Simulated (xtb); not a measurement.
xtb input (GFN-FF):

```bash
xtb mol.xyz --gfnff --opt tight --chrg 0 --uhf 0
```
mol.xyz:
```
2

F     -0.00000000    -0.00000000    -0.69824324
F      0.00000000     0.00000000     0.69824324
```

Output:

```
-----------------------------------------------------------
     |                   =====================                   |
     |                           x T B                           |
     |                   =====================                   |
     |                         S. Grimme                         |
     |          Mulliken Center for Theoretical Chemistry        |
     |                    University of Bonn                     |
      -----------------------------------------------------------

   xtb is free software: you can redistribute it and/or modify it under
   the terms of the GNU Lesser General Public License as published by
   the Free Software Foundation, either version 3 of the License, or
   (at your option) any later version.

   xtb is distributed in the hope that it will be useful,
   but WITHOUT ANY WARRANTY; without even the implied warranty of
   MERCHANTABILITY or FITNESS FOR A PARTICULAR PURPOSE.  See the
   GNU Lesser General Public License for more details.

   Cite this work as:
   * C. Bannwarth, E. Caldeweyher, S. Ehlert, A. Hansen, P. Pracht,
     J. Seibert, S. Spicher, S. Grimme, WIREs Comput. Mol. Sci., 2020, 11,
     e01493. DOI: 10.1002/wcms.1493

   for GFN2-xTB:
   * C. Bannwarth, S. Ehlert and S. Grimme., J. Chem. Theory Comput., 2019,
     15, 1652-1671. DOI: 10.1021/acs.jctc.8b01176
   for GFN1-xTB:
   * S. Grimme, C. Bannwarth, P. Shushkov, J. Chem. Theory Comput., 2017,
     13, 1989-2009. DOI: 10.1021/acs.jctc.7b00118
   for GFN0-xTB:
   * P. Pracht, E. Caldeweyher, S. Ehlert, S. Grimme, ChemRxiv, 2019, preprint.
     DOI: 10.26434/chemrxiv.8326202.v1
   for GFN-FF:
   * S. Spicher and S. Grimme, Angew. Chem. Int. Ed., 2020, 59, 15665-15673.
     DOI: 10.1002/anie.202004239

   for ALPB and GBSA implicit solvation:
   * S. Ehlert, M. Stahn, S. Spicher, S. Grimme, J. Chem. Theory Comput.,
     2021, 17, 4250-4261. DOI: 10.1021/acs.jctc.1c00471

   for ddCOSMO and CPCM-X implicit solvation:
   * M. Stahn, S. Ehlert, S. Grimme, J. Phys. Chem. A,
     2023, XX, XXXX-XXXX. DOI: 10.1021/acs.jpca.3c04382

   for DFT-D4:
   * E. Caldeweyher, C. Bannwarth and S. Grimme, J. Chem. Phys., 2017,
     147, 034112. DOI: 10.1063/1.4993215
   * E. Caldeweyher, S. Ehlert, A. Hansen, H. Neugebauer, S. Spicher,
     C. Bannwarth and S. Grimme, J. Chem. Phys., 2019, 150, 154122.
     DOI: 10.1063/1.5090222
   * E. Caldeweyher, J.-M. Mewes, S. Ehlert and S. Grimme, Phys. Chem. Chem. Phys.
     2020, 22, 8499-8512. DOI: 10.1039/D0CP00502A

   for sTDA-xTB:
   * S. Grimme and C. Bannwarth, J. Chem. Phys., 2016, 145, 054103.
     DOI: 10.1063/1.4959605

   in the mass-spec context:
   * V. Asgeirsson, C. Bauer and S. Grimme, Chem. Sci., 2017, 8, 4879.
[...]

........................................................................
.............................. CYCLE    3 ..............................
........................................................................
     iter. time                 ...        0 min,  0.000 sec
 * total energy  :    -0.1115121 Eh     change       -0.1467978E-03 Eh
   gradient norm :     0.0001268 Eh/α   predicted    -0.1482198E-03 (   0.97%)
   displ. norm   :     0.0006205 α      lambda       -0.5114087E-07
   maximum displ.:     0.0006205 α      in ANC's #1, #1, #1, ...

........................................................................
.............................. CYCLE    4 ..............................
........................................................................
     iter. time                 ...        0 min,  0.000 sec
 * total energy  :    -0.1115121 Eh     change       -0.1873367E-07 Eh
   gradient norm :     0.0000664 Eh/α   predicted    -0.2622414E-07 (  39.98%)
   displ. norm   :     0.0002132 α      lambda       -0.9801415E-08
   maximum displ.:     0.0002132 α      in ANC's #1, #1, #1, ...

   *** GEOMETRY OPTIMIZATION CONVERGED AFTER 4 ITERATIONS ***

------------------------------------------------------------------------
 total energy gain   :        -0.0002519 Eh       -0.1581 kcal/mol
 total RMSD          :         0.0284942 a0        0.0151 Å
 total power (kW/mol):        -0.1653442 (step) -340.4370 (real)
------------------------------------------------------------------------

 ANCopt (total)                0 d,  0 h,  0 min,  0.002 sec
 optimizer setup                ...        0 min,  0.001 sec ( 49.864%)
 model hessian                  ...        0 min,  0.000 sec (  1.859%)
 ANC generation                 ...        0 min,  0.000 sec (  7.782%)
 coordinate transformation      ...        0 min,  0.000 sec (  1.260%)
 single point calculation       ...        0 min,  0.000 sec (  8.662%)
 optimization log               ...        0 min,  0.000 sec (  7.285%)
 hessian update                 ...        0 min,  0.000 sec (  0.544%)
 rational function              ...        0 min,  0.000 sec ( 10.583%)

================
 final structure:
================
2
 xtb: 6.7.1 (edcfbbe)
F            0.00000000000000        0.00000000000000       -0.71332172105597
F            0.00000000000000       -0.00000000000000        0.71332172105597
Note: The following floating-point exceptions are signalling: IEEE_UNDERFLOW_FLAG IEEE_DENORMAL
normal termination of xtb

 Bond Distances (Angstroems)
 ---------------------------
F1-F2=1.4266         F2-F1=1.4266
 F  F  Rav=1.4266 sigma=0.0000  Rmin=1.4266  Rmax=1.4266     1

 selected bond angles (degree)
 --------------------

 selected dihedral angles (degree)
 ---------------------------------

           -------------------------------------------------
          |                Final Singlepoint                |
           -------------------------------------------------
         :::::::::::::::::::::::::::::::::::::::::::::::::::::
         ::                     SUMMARY                     ::
         :::::::::::::::::::::::::::::::::::::::::::::::::::::
         :: total energy              -0.111512073118 Eh    ::
         :: gradient norm              0.000066379166 Eh/a0 ::
         ::.................................................::
         :: bond energy               -0.111901294942 Eh    ::
         :: angle energy               0.000000000000 Eh    ::
         :: torsion energy             0.000000000000 Eh    ::
         :: repulsion energy           0.000475422158 Eh    ::
         :: electrostat energy         0.000000000000 Eh    ::
         :: dispersion energy         -0.000086200334 Eh    ::
         :: HB energy                  0.000000000000 Eh    ::
         :: XB energy                  0.000000000000 Eh    ::
         :: bonded atm energy          0.000000000000 Eh    ::
         :: external energy            0.000000000000 Eh    ::
         :: add. restraining           0.000000000000 Eh    ::
         :: total charge               0.000000000000 e     ::
         :::::::::::::::::::::::::::::::::::::::::::::::::::::

           -------------------------------------------------
          |                Property Printout                |
           -------------------------------------------------

molecular dipole:
                 x           y           z       tot (Debye)
 q only:        0.000       0.000       0.000       0.000
           -------------------------------------------------
          |                Geometry Summary                 |
           -------------------------------------------------

      molecular mass/u    :       37.9968063
   center of mass at/Å    :        0.0000000      -0.0000000       0.0000000
  moments of inertia/u·Å² :       -0.6727023E-50   0.1933384E+02   0.1933384E+02
rotational constants/cm⁻¹ :       -0.2505957E+52   0.8719237E+00   0.8719237E+00

optimized geometry written to: xtbopt.xyz

           -------------------------------------------------
          | TOTAL ENERGY               -0.111512073118 Eh   |
          | GRADIENT NORM               0.000066379166 Eh/α |
           -------------------------------------------------
########################################################################
[WARNING] Runtime exception occurred
-1- gfnff_setup: Could not read topology file.
########################################################################

------------------------------------------------------------------------
------------------------------------------------------------------------
 total:
 SCF:
 ANC optimizer:
```
